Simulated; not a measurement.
With plane-wave PAW r²SCAN+D4, CaI2 in the CdI2 type structure (P-3m1) relaxes to a = 4.490 Å, c = 7.057 Å. Ca has 6 nearest neighbours from 3.14 Å (octahedral); I has 3 nearest neighbours from 3.14 Å (trigonal pyramidal). Against the elements it lies at -1.87 eV/atom, with no fitted shifts.

The Kohn–Sham gap is 4.02 eV (indirect). The valence maximum lies at Γ and the conduction minimum at M (3 equivalent valleys). HSE06 on the same cell gives 4.63 eV. Gap from r²SCAN+D4 with spin–orbit coupling: 3.73 eV. Electrons at the band edge weigh 0.35, 1.2, 3.3 mₑ (principal values). The hole mass is 0.33, 2.6, 2.6 mₑ (principal values).

Perturbation theory gives ε∞ = 3.60 (xx = yy), 3.30 (zz). Letting the ions move raises it to ε0 = 6.34 (xx = yy), 3.97 (zz). Born charges are Ca +2.14, I -1.07 e. The phonon dispersion is stable (no imaginary branch). Without the LO–TO term the highest mode at Γ lies at 206 cm⁻¹. Bader charges are Ca +1.52, I -0.76 e.

Measured, for comparison: ΔH_f (eV/atom) -1.85 [room temperature; 298 K; as given in Amanda Wang, Ryan Kingsbury, Matthew McDermott et al., Scientific Reports (2021), doi:10.1038/s41598-021-94550-5] against -1.87. The calculation is for a static lattice.

The first step of the workflow began from a Materials Project structure, measured or hypothetical; the Crystallography Open Database files this formula in space group No. 164, but the cells were not matched. Whether it is the stable phase at ambient conditions was not checked. Symmetry was held in the r²SCAN+D4 relaxation. The references are the lowest solids computed at this level, not always the standard phases. Spin–orbit coupling is left out wherever it is not named.

Potentials: the later of the program's two PAW sets.
